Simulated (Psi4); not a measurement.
# C3H3NO (oxazole): wB97X-V/def2-SVP

Aim: the vertical ionisation energy of C3H3NO (oxazole) at wB97X-V/def2-SVP, from 2 runs. 

The calculation is run with Psi4 1.11.

1 further run of the same task is left out (set aside as unsound or not needed).

**Experimental background.**

From NIST CCCBDB, for the gas: dipole moment 1.5 D.

The results are compared with them further down.

**1. The system as given**

The species is C3H3NO (8 atoms), meant as a singlet with charge 0. As SMILES, `c1cocn1`. The shape is that of a PBE0-D4/def2-TZVP optimisation.

Bond lengths: C1–C2 1.348 Å, C2–O3 1.358 Å, O3–C4 1.344 Å, C1–N5 1.382 Å, C4–N5 1.285 Å, C1–H6 1.078 Å, C2–H7 1.076 Å, C4–H8 1.079 Å. Some angles: C1–C2–O3 107.9°, C2–C1–N5 109.0°, C2–O3–C4 104.3°, O3–C4–N5 114.7°, C1–N5–C4 104.2°, C1–C2–H7 135.2°, O3–C2–H7 117.0°, C2–C1–H6 129.0°, N5–C1–H6 122.1°, O3–C4–H8 116.9°.

**2. The energy at wB97X-V/def2-SVP**

job.json reads:

```json
{
  "schema_name": "qcschema_input",
  "schema_version": 1,
  "molecule": {
    "schema_name": "qcschema_molecule",
    "schema_version": 2,
    "symbols": ["C", "C", "O", "C", "N", "H", "H", "H"],
    "geometry": [-0.11697405, 1.75668941, 0.74757565, 1.89615119, 0.37095324, 0.02664514, 1.02725512, -1.87271859, -0.86851813, -1.49704104, -1.70925728, -0.6334362, -2.29431649, 0.38342543, 0.30764741, -0.16308336, 3.62997491, 1.54617392, 3.91003232, 0.65233346, 0.013795, -2.58741301, -3.31949291, -1.24551849],
    "molecular_charge": 0,
    "molecular_multiplicity": 1,
    "fix_symmetry": "c1"
  },
  "driver": "energy",
  "model": {
    "method": "wb97x-v",
    "basis": "def2-SVP"
  },
  "keywords": {
    "reference": "rks",
    "puream": true,
    "e_convergence": 1e-09,
    "d_convergence": 1e-08,
    "scf_type": "pk",
    "dft_radial_points": 99,
    "dft_spherical_points": 590
  }
}
```

On the command line:

```sh
$ psi4 --qcschema job.json -n 1 --memory 1600MB
```

stdout:

```text
[...]
  Running in c1 symmetry.
[...]
  Nuclear repulsion =  164.211462584441165
[...]
  Multiplicity = 1
[...]
  Nalpha       = 18
  Nbeta        = 18
[...]
    Number of basis functions: 85
[...]
   @RKS iter   1:  -245.71284933441137   -1.93535e-01   5.26154e-03 DIIS/ADIIS
[...]
   @RKS iter  13:  -245.81622006164841   -4.94538e-12   4.39642e-09 DIIS
[...]
    Orbital Energies [Eh]
    ---------------------
    Doubly Occupied:
       1A    -19.307084     2A    -14.419089     3A    -10.370149
       4A    -10.344010     5A    -10.311960     6A     -1.271660
       7A     -1.051625     8A     -0.898773     9A     -0.752020
      10A     -0.719881    11A     -0.670694    12A     -0.603314
      13A     -0.572571    14A     -0.539376    15A     -0.512177
      16A     -0.432245    17A     -0.399128    18A     -0.355404
[...]
  @RKS Final Energy:  -245.81622006164841
   => Energetics <=
    Nuclear Repulsion Energy =            164.2114625844411648
    One-Electron Energy =                -657.6732304999443386
    Two-Electron Energy =                 270.4614084232115943
    DFT Exchange-Correlation Energy =     -22.9571164682515274
    Empirical Dispersion Energy =           0.0000000000000000
    VV10 Nonlocal Energy =                  0.1412558988946831
    Total Energy =                       -245.8162200616484085
[...]
 Multipole Moments:
 ------------------------------------------------------------------------------------
     Multipole            Electronic (a.u.)      Nuclear  (a.u.)        Total (a.u.)
 ------------------------------------------------------------------------------------
 L = 1.  Multiply by 2.5417464519 to convert [e a0] to [Debye]
 Dipole X            :         -0.2210914            0.8217875            0.6006961
 Dipole Y            :         -0.9643363            0.8734873           -0.0908489
 Dipole Z            :         -0.3949210            0.3168134           -0.0781076
 Magnitude           :                                                    0.6125277
[...]
```

The result, in JSON:

```text
{
 "driver": "energy",
 "model": {
  "method": "wb97x-v",
  "basis": "def2-SVP"
 },
 "success": true,
 "return_result": -245.8162200616484,
 "properties": {
  "calcinfo_nbasis": 85,
  "calcinfo_nmo": 85,
  "calcinfo_nalpha": 18,
  "calcinfo_nbeta": 18,
  "calcinfo_natom": 8,
  "nuclear_repulsion_energy": 164.21146258444116,
  "return_energy": -245.8162200616484,
  "scf_one_electron_energy": -657.6732304999443,
  "scf_two_electron_energy": 270.4614084232116,
  "scf_vv10_energy": 0.14125589889468312,
  "scf_xc_energy": -22.957116468251527,
  "scf_dipole_moment": [0.6006961076553944, -0.09084894733077942, -0.07810761489124135],
  "scf_total_energy": -245.8162200616484,
  "scf_iterations": 13
 }
}
```

Wall time 2.3 min (1 thread of Intel Xeon at 2.70GHz, shared host); peak memory 0.87 GiB.

**3. The doublet cation at the same level**

job.in reads:

```
memory 1600 mb

molecule {
  1 2
  C     -0.11697405     1.75668941     0.74757565
  C      1.89615119     0.37095324     0.02664514
  O      1.02725512    -1.87271859    -0.86851813
  C     -1.49704104    -1.70925728    -0.63343620
  N     -2.29431649     0.38342543     0.30764741
  H     -0.16308336     3.62997491     1.54617392
  H      3.91003232     0.65233346     0.01379500
  H     -2.58741301    -3.31949291    -1.24551849
  units bohr
  symmetry c1
  no_reorient
  no_com
}

set {
  reference            uks
  puream               true
  e_convergence        1e-09
  d_convergence        1e-08
  scf_type             pk
  dft_radial_points    99
  dft_spherical_points 590
  maxiter              100
}

e_tot, wfn = energy('wb97x-v/def2-SVP', return_wfn=True)
print_variables()
```

On the command line:

```sh
$ psi4 -n 1 job.in job.out
```

job.out:

```text
[...]
  Running in c1 symmetry.
[...]
  Nuclear repulsion =  164.211462584441165
[...]
  Multiplicity = 2
[...]
  Nalpha       = 18
  Nbeta        = 17
[...]
    Number of basis functions: 85
[...]
   @UKS iter   1:  -245.38117446881148    1.38139e-01   4.54488e-03 ADIIS/DIIS
[...]
   @UKS iter  17:  -245.45577981644840   -4.37694e-12   8.24645e-09 DIIS
[...]
   @S^2 Observed:                7.591783045E-01
[...]
    Orbital Energies [Eh]
    ---------------------
    Alpha Occupied:
       1A    -19.574087     2A    -14.686922     3A    -10.664052
       4A    -10.663746     5A    -10.616674     6A     -1.554862
       7A     -1.332333     8A     -1.197327     9A     -1.033315
      10A     -0.997264    11A     -0.939459    12A     -0.885127
      13A     -0.842206    14A     -0.807197    15A     -0.781318
      16A     -0.701556    17A     -0.661556    18A     -0.654387
    Alpha Virtual:
      19A     -0.196458    20A     -0.128553    21A     -0.027331
      22A     -0.025372    23A     -0.001841    24A      0.018657
      25A      0.042794    26A      0.082703    27A      0.163872
[...]
  @UKS Final Energy:  -245.45577981644840
   => Energetics <=
    Nuclear Repulsion Energy =            164.2114625844411648
    One-Electron Energy =                -647.6914028841559912
    Two-Electron Energy =                 260.6850358272450876
    DFT Exchange-Correlation Energy =     -22.7998198427132373
    Empirical Dispersion Energy =           0.0000000000000000
    VV10 Nonlocal Energy =                  0.1389444987346181
    Total Energy =                       -245.4557798164483700
[...]
 Multipole Moments:
 ------------------------------------------------------------------------------------
     Multipole            Electronic (a.u.)      Nuclear  (a.u.)        Total (a.u.)
 ------------------------------------------------------------------------------------
 L = 1.  Multiply by 2.5417464519 to convert [e a0] to [Debye]
 Dipole X            :          5.7021425           -4.9898219            0.7123206
 Dipole Y            :          8.8718560           -8.8246430            0.0472130
 Dipole Z            :          3.6025231           -3.6354552           -0.0329321
 Magnitude           :                                                    0.7146427
[...]
```

Run time: 2.9 min. Hardware: 1 thread of Intel Xeon at 2.70GHz, shared host; peak memory 0.87 GiB.

**4. Summary of results**

Level: wB97X-V/def2-SVP.

| quantity | value |
| --- | --- |
| singlet C3H3NO: total energy | -245.81622 Eh |
| singlet C3H3NO: dipole moment | 1.56 D |
| singlet C3H3NO: HOMO energy | -9.67 eV |
| singlet C3H3NO: LUMO energy | 2.38 eV |
| singlet C3H3NO: HOMO–LUMO gap | 12.05 eV |
| doublet cation: total energy | -245.45578 Eh |
| doublet cation: HOMO energy (highest over α and β) | -17.78 eV |
| doublet cation: LUMO energy (lowest over α and β) | -9.95 eV |
| doublet cation: ⟨S²⟩ | 0.759 |
| vertical ionisation energy (to the doublet cation) | 9.808 eV |

The vertical ionisation energy comes to 9.81 eV (946 kJ/mol). The negative HOMO energy of the first species, 9.67 eV, lies 0.14 eV below that difference. At wB97X-V/def2-SVP: Experiment gives 1.50 D for the dipole moment (NIST CCCBDB), so the computed value is 0.06 D (4 %) too high.
